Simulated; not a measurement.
Q: YN (rock salt, Fm-3m) is relaxed with r²SCAN (plane waves, PAW). What lattice parameters of the conventional cell result?

A: a = 4.896 Å.

Q: Is it a metal or does it have a gap at this level?

A: A gap of 0.58 eV, indirect.

Measured, for comparison: a (Å) 4.877 [temperature not stated; as given in G. Soto, M.G. Moreno-Armenta, A. Reyes-Serrato, Computational Materials Science (2007), arXiv:cond-mat/0703568] against 4.896. The calculation is for a static lattice.

Symmetry was held in the r²SCAN relaxation. The run is not spin-polarised. Spin–orbit coupling is left out wherever it is not named.

Potentials: the later of the program's two PAW sets.
